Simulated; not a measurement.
# H2Cl (doublet): correlated methods under varied settings at distance H1–H2 along a hydrogen transfer = 0.693 Å

Aim: run H2Cl (doublet) at one geometry under a spread of methods and options, and see what each costs and gives.

The runs use an electronic-structure code, Gaussian basis; the settings change from run to run.

7 further runs of the same task are left out: 6 that didn't finish, 1 set aside as unsound or not needed.

## (1) The system

The geometry derives from fragments relaxed apart (PBE0/def2-TZVP) and kept rigid, so it is no stationary point. A hydrogen atom is moved between rigid fragments.

3 atoms, charge 0, spin multiplicity 2.

Atoms are counted from 1 here; the program's logs count them from 0.

Bond lengths: H1–H2 0.693 Å.

## (2) CCSD on UHF/6-31G

in.yaml reads:

```yaml
crystal:
  periodic: [false, false, false]
  atoms:
    - {symbol: H, position_ang: [0.000000, 0.000000, -1.034667]}
    - {symbol: H, position_ang: [0.000000, 0.000000, -0.341667]}
    - {symbol: Cl, position_ang: [0.000000, 0.000000, 1.376333]}
basis:
  gaussian: {orbitals: 6-31G}
magnetization: {spin_polarized: true, initial_magnetization: 1}
correlation: {method: ccsd, electrons: valence, diis_vectors: 2}
scf: {lower_state_search: off}
```

Started as:

```bash
dft run in.yaml --threads 1 --pin off --events-out ev --progress --plain --max-ram 2393MiB
```

What it wrote:

```text
Functional definition: HF
  name "HF"
  cite "Fock, Z. Phys. 61, 126 (1930) doi:10.1007/BF01340294"
  parent pbe
  exchange = exact_x
  correlation = 0
these checks for a lower state are left out or cut short: stability, starts, cluster_reference, orbital_swaps, neighbouring_geometries, increment
204 factors; integrals over basis functions are off by at most 1.1e-3 eV
mean field evaluation 1: about -12531.2092 eV, gradient 7.4e0 eV
mean field evaluation 2: about -12531.2101 eV, gradient 7.4e0 eV
mean field evaluation 4: about -12531.9500 eV, gradient 1.0e0 eV
mean field evaluation 8: about -12531.9763 eV, gradient 4.7e-2 eV
mean field -12531.97636628 eV, -460.5416369820 hartree, gradient 8.7e-7 eV, S^2 0.759560; 0 other end points of the search recorded, 0 dependent functions left out
5 core orbitals not correlated: weight in the atoms' cores, before any rotation towards them, 1.000 or more for the frozen orbitals, at most 0.000 for the correlated occupied ones
reference -12531.97636628 eV, -460.5416369820 hartree; 5, 4 occupied and 7, 8 virtual orbitals, 204 factors
second order -1.23394922 eV of doubles, -0.00000000 eV of singles
cycle   1  -1.46954872 eV  change   -2.4e-1 eV  update   3.6e-2
cycle   2  -1.57214038 eV  change   -1.0e-1 eV  update   1.5e-2
cycle   3  -1.57927277 eV  change   -7.1e-3 eV  update   4.9e-3
cycle   4  -1.58026980 eV  change   -1.0e-3 eV  update   1.6e-3
cycle   5  -1.58016663 eV  change    1.0e-4 eV  update   6.7e-4
cycle   6  -1.58021728 eV  change   -5.1e-5 eV  update   1.9e-4
cycle   7  -1.58029490 eV  change   -7.8e-5 eV  update   6.3e-5
cycle   8  -1.58033161 eV  change   -3.7e-5 eV  update   1.8e-5
cycle   9  -1.58034855 eV  change   -1.7e-5 eV  update   8.8e-6
cycle  10  -1.58035396 eV  change   -5.4e-6 eV  update   3.8e-6
Total energy: -12533.55672023 eV, -460.5997139187 hartree
Checks for a lower state left out: stability, starts, cluster_reference, orbital_swaps, neighbouring_geometries, increment
```

It took 0.25 s on 1 thread of Intel Xeon Platinum 8488C, shared host.

From the report: ⟨S²⟩ of the determinant 0.760 (pure doublet: 0.75); correlation -1.5804 eV; T1 0.009; largest double amplitude 0.05.

## (3) MP2 on UHF/6-31G

Edit in.yaml of step 2 so:

```diff
@@ -9,3 +9,2 @@
 magnetization: {spin_polarized: true, initial_magnetization: 1}
-correlation: {method: ccsd, electrons: valence, diis_vectors: 2}
-scf: {lower_state_search: off}
+correlation: {method: mp2, electrons: valence}
```

Launched as before.

What it wrote:

```text
Functional definition: HF
  name "HF"
  cite "Fock, Z. Phys. 61, 126 (1930) doi:10.1007/BF01340294"
  parent pbe
  exchange = exact_x
  correlation = 0
204 factors; integrals over basis functions are off by at most 1.1e-3 eV
mean field evaluation 1: about -12531.2092 eV, gradient 7.4e0 eV
mean field evaluation 2: about -12531.2101 eV, gradient 7.4e0 eV
mean field evaluation 4: about -12531.9500 eV, gradient 1.0e0 eV
mean field evaluation 8: about -12531.9763 eV, gradient 4.7e-2 eV
mean field evaluation 16: about -12531.2106 eV, gradient 7.6e-3 eV
mean field evaluation 32: about -12531.2094 eV, gradient 3.6e-1 eV
mean field -12531.97636628 eV, -460.5416369820 hartree, gradient 8.7e-7 eV, S^2 0.759560; 7 other end points of the search recorded, 0 dependent functions left out
5 core orbitals not correlated: weight in the atoms' cores, before any rotation towards them, 1.000 or more for the frozen orbitals, at most 0.000 for the correlated occupied ones
reference -12531.97636628 eV, -460.5416369820 hartree; 5, 4 occupied and 7, 8 virtual orbitals, 204 factors
second order -1.23394922 eV of doubles, -0.00000000 eV of singles
Total energy: -12533.21031549 eV, -460.5869837793 hartree
```

Run time: 0.21 s. Hardware: 1 thread of Intel Xeon Platinum 8488C, shared host.

From the report: ⟨S²⟩ of the determinant 0.760 (pure doublet: 0.75).

## (4) HF/6-31G

Edit in.yaml of step 3 so:

```diff
@@ -8,3 +8,5 @@
   gaussian: {orbitals: 6-31G}
-magnetization: {spin_polarized: true, initial_magnetization: 1}
-correlation: {method: mp2, electrons: valence}
+magnetization: {spin_polarized: false, initial_magnetization: 1}
+hamiltonian: {xc: hf}
+scf: {lower_state_search: off}
+output: {orbitals: {seedname: orbitals}}
```

Launched as before.

What it wrote:

```text
Functional definition: HF
  name "HF"
  cite "Fock, Z. Phys. 61, 126 (1930) doi:10.1007/BF01340294"
  parent pbe
  exchange = exact_x
  correlation = 0
these checks for a lower state are left out or cut short: stability, starts, cluster_reference, orbital_swaps, neighbouring_geometries, increment
204 factors; integrals over basis functions are off by at most 1.1e-3 eV
mean field evaluation 1: about -12531.0800 eV, gradient 8.3e0 eV
mean field evaluation 2: about -12531.0808 eV, gradient 8.3e0 eV
mean field evaluation 4: about -12531.8660 eV, gradient 1.2e0 eV
mean field evaluation 8: about -12531.9031 eV, gradient 1.6e-5 eV
mean field -12531.90308426 eV, -460.5389439176 hartree, gradient 5.2e-7 eV, S^2 0.750000; 0 other end points of the search recorded, 0 dependent functions left out
reference -12531.90308426 eV, -460.5389439176 hartree; 10, 9 occupied and 7, 8 virtual orbitals, 204 factors
Total energy: -12531.90308426 eV, -460.5389439176 hartree
Checks for a lower state left out: stability, starts, cluster_reference, orbital_swaps, neighbouring_geometries, increment
```

It took 0.12 s on 1 thread of Intel Xeon Platinum 8488C, shared host.

## (5) CCSD(T) on UHF/6-31G

Edit in.yaml of step 4 so:

```diff
@@ -8,5 +8,4 @@
   gaussian: {orbitals: 6-31G}
-magnetization: {spin_polarized: false, initial_magnetization: 1}
-hamiltonian: {xc: hf}
+magnetization: {spin_polarized: true, initial_magnetization: 1}
+correlation: {method: ccsd_t, electrons: outside_noble_gas}
 scf: {lower_state_search: off}
-output: {orbitals: {seedname: orbitals}}
```

Same command.

What it wrote:

```text
Functional definition: HF
  name "HF"
  cite "Fock, Z. Phys. 61, 126 (1930) doi:10.1007/BF01340294"
  parent pbe
  exchange = exact_x
  correlation = 0
these checks for a lower state are left out or cut short: stability, starts, cluster_reference, orbital_swaps, neighbouring_geometries, increment
204 factors; integrals over basis functions are off by at most 1.1e-3 eV
mean field evaluation 1: about -12531.2092 eV, gradient 7.4e0 eV
mean field evaluation 2: about -12531.2101 eV, gradient 7.4e0 eV
mean field evaluation 4: about -12531.9500 eV, gradient 1.0e0 eV
mean field evaluation 8: about -12531.9763 eV, gradient 4.7e-2 eV
mean field -12531.97636628 eV, -460.5416369820 hartree, gradient 8.7e-7 eV, S^2 0.759560; 0 other end points of the search recorded, 0 dependent functions left out
5 core orbitals not correlated: weight in the atoms' cores, before any rotation towards them, 1.000 or more for the frozen orbitals, at most 0.000 for the correlated occupied ones
reference -12531.97636628 eV, -460.5416369820 hartree; 5, 4 occupied and 7, 8 virtual orbitals, 204 factors
second order -1.23394922 eV of doubles, -0.00000000 eV of singles
cycle   1  -1.46954872 eV  change   -2.4e-1 eV  update   3.6e-2
cycle   2  -1.57214038 eV  change   -1.0e-1 eV  update   1.5e-2
cycle   3  -1.57927277 eV  change   -7.1e-3 eV  update   4.9e-3
cycle   4  -1.58064418 eV  change   -1.4e-3 eV  update   1.6e-3
cycle   5  -1.58040404 eV  change    2.4e-4 eV  update   5.4e-4
cycle   6  -1.58031887 eV  change    8.5e-5 eV  update   1.8e-4
cycle   7  -1.58036666 eV  change   -4.8e-5 eV  update   4.0e-5
cycle   8  -1.58035668 eV  change    1.0e-5 eV  update   9.4e-6
cycle   9  -1.58035435 eV  change    2.3e-6 eV  update   3.1e-6
perturbative correction -0.01172940 eV, -0.0004310475 hartree
Total energy: -12533.56845003 eV, -460.6001449807 hartree
Checks for a lower state left out: stability, starts, cluster_reference, orbital_swaps, neighbouring_geometries, increment
```

Wall time 0.33 s (1 thread of Intel Xeon Platinum 8488C, shared host).

From the report: ⟨S²⟩ of the determinant 0.760 (pure doublet: 0.75); correlation -1.5921 eV; T1 0.009; largest double amplitude 0.05.

## (6) CCSDT on ROHF/6-31G

in.yaml reads:

```yaml
crystal:
  periodic: [false, false, false]
  atoms:
    - {symbol: H, position_ang: [0.000000, 0.000000, -1.034667]}
    - {symbol: H, position_ang: [0.000000, 0.000000, -0.341667]}
    - {symbol: Cl, position_ang: [0.000000, 0.000000, 1.376333]}
basis:
  gaussian: {orbitals: 6-31G}
magnetization: {spin_polarized: false, initial_magnetization: 1}
correlation: {method: ccsdt, electrons: outside_noble_gas}
output: {forces: true}
```

Launched as before.

What it wrote:

```text
Functional definition: HF
  name "HF"
  cite "Fock, Z. Phys. 61, 126 (1930) doi:10.1007/BF01340294"
  parent pbe
  exchange = exact_x
  correlation = 0
315 factors; integrals over basis functions are off by at most 7.0e-8 eV
mean field evaluation 1: about -12531.0800 eV, gradient 8.3e0 eV
mean field evaluation 2: about -12531.0809 eV, gradient 8.3e0 eV
mean field evaluation 4: about -12531.8661 eV, gradient 1.2e0 eV
mean field evaluation 8: about -12531.9031 eV, gradient 1.6e-5 eV
mean field evaluation 16: about -12531.9030 eV, gradient 4.9e-2 eV
mean field evaluation 32: about -12531.9028 eV, gradient 2.7e-1 eV
mean field evaluation 64: about -12531.2025 eV, gradient 6.3e-4 eV
mean field -12531.90313832 eV, -460.5389459041 hartree, gradient 5.2e-7 eV, S^2 0.750000; 7 other end points of the search recorded, 0 dependent functions left out
mean field evaluation 96: about -12531.9761 eV, gradient 1.6e-1 eV
determinant -12531.90313832 eV, -460.5389459041 hartree, with singles and doubles -12533.55598660 eV, -460.5996869583 hartree
determinant -12531.20246618 eV, -460.5131966781 hartree, with singles and doubles -12532.67054032 eV, -460.5671474076 hartree
5 core orbitals not correlated: weight in the atoms' cores, before any rotation towards them, 1.000 or more for the frozen orbitals, at most 0.000 for the correlated occupied ones
reference -12531.90313832 eV, -460.5389459041 hartree; 5, 4 occupied and 7, 8 virtual orbitals, 315 factors
second order -1.25389024 eV of doubles, -0.03601137 eV of singles
cycle   1  -1.53457379 eV  change   -2.4e-1 eV  update   4.0e-2
cycle   2  -1.65624421 eV  change   -1.2e-1 eV  update   1.7e-2
cycle   3  -1.66771150 eV  change   -1.1e-2 eV  update   6.8e-3
cycle   4  -1.66804244 eV  change   -3.3e-4 eV  update   2.8e-3
cycle   5  -1.66774500 eV  change    3.0e-4 eV  update   7.2e-4
cycle   6  -1.66786113 eV  change   -1.2e-4 eV  update   2.1e-4
cycle   7  -1.66793039 eV  change   -6.9e-5 eV  update   7.9e-5
cycle   8  -1.66792783 eV  change    2.6e-6 eV  update   2.3e-5
cycle   9  -1.66792129 eV  change    6.5e-6 eV  update   5.4e-6
cycle  10  -1.66792116 eV  change    1.3e-7 eV  update   1.5e-6
cycle  11  -1.66792137 eV  change   -2.1e-7 eV  update   5.9e-7
cycle  12  -1.66792114 eV  change    2.3e-7 eV  update   1.6e-7
the calculation of the forces begins
Total energy: -12533.57105945 eV, -460.6002408754 hartree
Atom 0 at     0.000000     0.000000    -1.034667 Å, force    -0.000000    -0.000000    -3.259113 eV/Å
Atom 1 at     0.000000     0.000000    -0.341667 Å, force     0.000000     0.000000     1.440708 eV/Å
Atom 2 at     0.000000     0.000000     1.376333 Å, force     0.000000     0.000000     1.818405 eV/Å
Dipole moment:     0.000000     0.000000    -0.177311 e Å
```

Run time: 1.4 s. Hardware: 1 thread of Intel Xeon Platinum 8488C, shared host.

From the report: correlation -1.6679 eV; T1 0.017; largest double amplitude 0.05.

## (7) MP2 on UHF/STO-3G

in.yaml reads:

```yaml
crystal:
  periodic: [false, false, false]
  atoms:
    - {symbol: H, position_ang: [0.000000, 0.000000, -1.034667]}
    - {symbol: H, position_ang: [0.000000, 0.000000, -0.341667]}
    - {symbol: Cl, position_ang: [0.000000, 0.000000, 1.376333]}
basis:
  gaussian: {orbitals: STO-3G}
magnetization: {spin_polarized: true, initial_magnetization: 1}
correlation: {method: mp2, electrons: all}
output: {forces: true}
```

The command is unchanged.

What it wrote:

```text
Functional definition: HF
  name "HF"
  cite "Fock, Z. Phys. 61, 126 (1930) doi:10.1007/BF01340294"
  parent pbe
  exchange = exact_x
  correlation = 0
115 factors; integrals over basis functions are off by at most 3.0e-5 eV
mean field evaluation 1: about -12397.3174 eV, gradient 7.2e0 eV
mean field evaluation 2: about -12397.3364 eV, gradient 7.2e0 eV
mean field evaluation 4: about -12398.3848 eV, gradient 6.7e-1 eV
mean field evaluation 8: about -12398.3942 eV, gradient 1.7e-2 eV
mean field evaluation 16: about -12397.8071 eV, gradient 1.9e-2 eV
mean field evaluation 32: about -12397.8079 eV, gradient 1.4e-1 eV
mean field -12398.39417030 eV, -455.6325818252 hartree, gradient 1.5e-6 eV, S^2 0.754454; 7 other end points of the search recorded, 0 dependent functions left out
reference -12398.39417030 eV, -455.6325818252 hartree; 10, 9 occupied and 1, 2 virtual orbitals, 115 factors
second order -0.32384207 eV of doubles, -0.00000000 eV of singles
the calculation of the forces begins
Total energy: -12398.71801237 eV, -455.6444828017 hartree
Atom 0 at     0.000000     0.000000    -1.034667 Å, force     0.000000     0.000000    -2.819947 eV/Å
Atom 1 at     0.000000     0.000000    -0.341667 Å, force    -0.000000     0.000000     0.461478 eV/Å
Atom 2 at     0.000000     0.000000     1.376333 Å, force     0.000000    -0.000000     2.358469 eV/Å
Dipole moment:     0.000000    -0.000000    -0.060831 e Å
```

Run time: 0.18 s. Hardware: 1 thread of Intel Xeon Platinum 8488C, shared host.

From the report: ⟨S²⟩ of the determinant 0.754 (pure doublet: 0.75).

## (8) BCCD(T) on ROHF/6-31G

in.yaml reads:

```yaml
crystal:
  periodic: [false, false, false]
  atoms:
    - {symbol: H, position_ang: [0.000000, 0.000000, -1.034667]}
    - {symbol: H, position_ang: [0.000000, 0.000000, -0.341667]}
    - {symbol: Cl, position_ang: [0.000000, 0.000000, 1.376333]}
basis:
  gaussian: {orbitals: 6-31G}
magnetization: {spin_polarized: false, initial_magnetization: 1}
correlation: {method: bccd_t, electrons: outside_noble_gas}
scf: {omitted_lower_state_checks: [cluster_reference]}
```

Same command.

What it wrote:

```text
Functional definition: HF
  name "HF"
  cite "Fock, Z. Phys. 61, 126 (1930) doi:10.1007/BF01340294"
  parent pbe
  exchange = exact_x
  correlation = 0
these checks for a lower state are left out or cut short: cluster_reference
204 factors; integrals over basis functions are off by at most 1.1e-3 eV
mean field evaluation 1: about -12531.0800 eV, gradient 8.3e0 eV
mean field evaluation 2: about -12531.0808 eV, gradient 8.3e0 eV
mean field evaluation 4: about -12531.8660 eV, gradient 1.2e0 eV
mean field evaluation 8: about -12531.9031 eV, gradient 1.6e-5 eV
mean field evaluation 16: about -12531.2024 eV, gradient 2.2e-4 eV
mean field evaluation 32: about -12531.2024 eV, gradient 1.3e-5 eV
mean field -12531.90308426 eV, -460.5389439176 hartree, gradient 5.2e-7 eV, S^2 0.750000; 7 other end points of the search recorded, 0 dependent functions left out
5 core orbitals not correlated: weight in the atoms' cores, before any rotation towards them, 1.000 or more for the frozen orbitals, at most 0.000 for the correlated occupied ones
reference -12531.90308426 eV, -460.5389439176 hartree; 5, 4 occupied and 7, 8 virtual orbitals, 204 factors
second order -1.25385258 eV of doubles, -0.03601161 eV of singles
cycle   1  -1.54637273 eV  change   -2.6e-1 eV  update   3.9e-2
cycle   2  -1.64780949 eV  change   -1.0e-1 eV  update   1.8e-2
cycle   3  -1.65285097 eV  change   -5.0e-3 eV  update   6.9e-3
cycle   4  -1.65113084 eV  change    1.7e-3 eV  update   2.5e-3
cycle   5  -1.65095227 eV  change    1.8e-4 eV  update   5.5e-4
cycle   6  -1.65088125 eV  change    7.1e-5 eV  update   1.5e-4
cycle   7  -1.65092409 eV  change   -4.3e-5 eV  update   4.6e-5
cycle   8  -1.65091283 eV  change    1.1e-5 eV  update   9.6e-6
cycle   9  -1.65090989 eV  change    2.9e-6 eV  update   2.5e-6
perturbative correction -0.01399749 eV, -0.0005143983 hartree
Total energy: -12533.56799164 eV, -460.6001281351 hartree
Checks for a lower state left out: cluster_reference
```

It took 0.51 s on 1 thread of Intel Xeon Platinum 8488C, shared host.

From the report: correlation -1.6649 eV; largest double amplitude 0.05.

## (9) CCSD(T)/pcseg-2

in.yaml reads:

```yaml
crystal:
  periodic: [false, false, false]
  atoms:
    - {symbol: H, position_ang: [0.000000, 0.000000, -1.034667]}
    - {symbol: H, position_ang: [0.000000, 0.000000, -0.341667]}
    - {symbol: Cl, position_ang: [0.000000, 0.000000, 1.376333]}
basis:
  gaussian: {orbitals: pcseg-2}
magnetization: {spin_polarized: false, initial_magnetization: 1}
hamiltonian: {xc: {name: r2SCAN}}
correlation: {method: ccsd_t, electrons: valence}
scf: {lower_state_search: off}
output: {forces: true}
```

Same command.

What it wrote:

```text
Functional definition: r2SCAN
  name "r2SCAN"
  cite "Furness, Kaplan, Ning, Perdew & Sun, J. Phys. Chem. Lett. 11, 8208 (2020) doi:10.1021/acs.jpclett.0c02405"
  cite "Furness, Kaplan, Ning, Perdew & Sun, J. Phys. Chem. Lett. 11, 9248 (2020) doi:10.1021/acs.jpclett.0c03077"
  parent r2scan
  parameter k0 = 0.174
  parameter k1 = 0.065
  parameter a1 = 4.9479
  exchange = r2scan_x(k0 = k0, k1 = k1, a1 = a1)
  correlation = r2scan_c
these checks for a lower state are left out or cut short: starts, cluster_reference, orbital_swaps, neighbouring_geometries, increment
363 factors; integrals over basis functions are off by at most 1.2e-3 eV
mean field evaluation 1: about -12551.9062 eV, gradient 9.4e0 eV
mean field evaluation 2: about -12551.9015 eV, gradient 9.4e0 eV
mean field evaluation 4: about -12552.2390 eV, gradient 3.4e0 eV
mean field evaluation 8: about -12552.2717 eV, gradient 1.9e-1 eV
mean field evaluation 16: about -12552.2719 eV, gradient 1.5e-6 eV
mean field -12552.27185300 eV, -461.2874823622 hartree, gradient 1.5e-6 eV, S^2 0.750000; 0 other end points of the search recorded, 0 dependent functions left out
5 core orbitals not correlated: weight in the atoms' cores, before any rotation towards them, 1.000 or more for the frozen orbitals, at most 0.000 for the correlated occupied ones
reference -12532.69439071 eV, -460.5680238933 hartree; 5, 4 occupied and 52, 53 virtual orbitals, 363 factors
second order -5.47763419 eV of doubles, -0.24470872 eV of singles
cycle   1  -6.20118752 eV  change   -4.8e-1 eV  update   4.5e-2
cycle   2  -6.35813239 eV  change   -1.6e-1 eV  update   1.7e-2
cycle   3  -6.39068546 eV  change   -3.3e-2 eV  update   6.0e-3
cycle   4  -6.39274868 eV  change   -2.1e-3 eV  update   3.0e-3
cycle   5  -6.39306337 eV  change   -3.1e-4 eV  update   9.1e-4
cycle   6  -6.39327987 eV  change   -2.2e-4 eV  update   2.7e-4
cycle   7  -6.39334804 eV  change   -6.8e-5 eV  update   8.5e-5
cycle   8  -6.39332878 eV  change    1.9e-5 eV  update   2.5e-5
cycle   9  -6.39332971 eV  change   -9.3e-7 eV  update   7.2e-6
cycle  10  -6.39333050 eV  change   -7.8e-7 eV  update   2.0e-6
cycle  11  -6.39333046 eV  change    3.5e-8 eV  update   7.2e-7
cycle  12  -6.39333033 eV  change    1.3e-7 eV  update   2.4e-7
perturbative correction -0.17825592 eV, -0.0065507844 hartree
the calculation of the forces begins
Total energy: -12539.26597697 eV, -460.8095252338 hartree
Atom 0 at     0.000000     0.000000    -1.034667 Å, force    -0.000000     0.000000    -3.202614 eV/Å
Atom 1 at     0.000000     0.000000    -0.341667 Å, force     0.000000    -0.000000     2.169213 eV/Å
Atom 2 at     0.000000     0.000000     1.376333 Å, force    -0.000000     0.000000     1.033400 eV/Å
Dipole moment:    -0.000000     0.000000    -0.142324 e Å
Checks for a lower state left out: starts, cluster_reference, orbital_swaps, neighbouring_geometries, increment
```

Wall time 9.5 s (1 thread of Intel Xeon Platinum 8488C, shared host); peak memory 0.25 GiB.

From the report: correlation -6.5716 eV; T1 0.026; largest double amplitude 0.05. The orbitals are Kohn-Sham ones, so correlation energy and T1 don't compare with those on Hartree-Fock orbitals.

## (10) All runs side by side

Where basis and cores are those of an earlier FCI/6-31G run (-12533.5710 eV), and the state is the same kind, the miss against it is given.

```
                               level         correlated  functions  energy (eV)  from FCI (meV)    time
                   CCSD on UHF/6-31G            valence         17  -12533.5567            14.3  0.25 s
                    MP2 on UHF/6-31G            valence         17  -12533.2103           360.7  0.21 s
                            HF/6-31G                            17  -12531.9031          1667.9  0.12 s
                CCSD(T) on UHF/6-31G  outside noble gas         17  -12533.5685             2.5  0.33 s
                 CCSDT on ROHF/6-31G  outside noble gas         17  -12533.5711            -0.1   1.4 s
                   MP2 on UHF/STO-3G                all         11  -12398.7180                  0.18 s
               BCCD(T) on ROHF/6-31G  outside noble gas         17  -12533.5680             3.0  0.51 s
CCSD(T)/pcseg-2 (on r2SCAN orbitals)            valence         62  -12539.2660                   9.5 s
```

## (11) Results

| quantity | value |
| --- | --- |
| runs | 8 |
| quickest | HF/6-31G, 0.12 s |
| slowest | CCSD(T)/pcseg-2 (on r2SCAN orbitals), 9.5 s |

**Reading.** Total energies in different bases, with other cores or another treatment of relativity can't be set against each other. CCSD(T)/pcseg-2 (on r2SCAN orbitals) took 79 times as long as HF/6-31G; the jobs differ in more than the method. Among the correlated runs with a miss given, it spans -0 to +361 meV. Hartree-Fock, CASSCF and CASCI lack dynamic correlation by design.
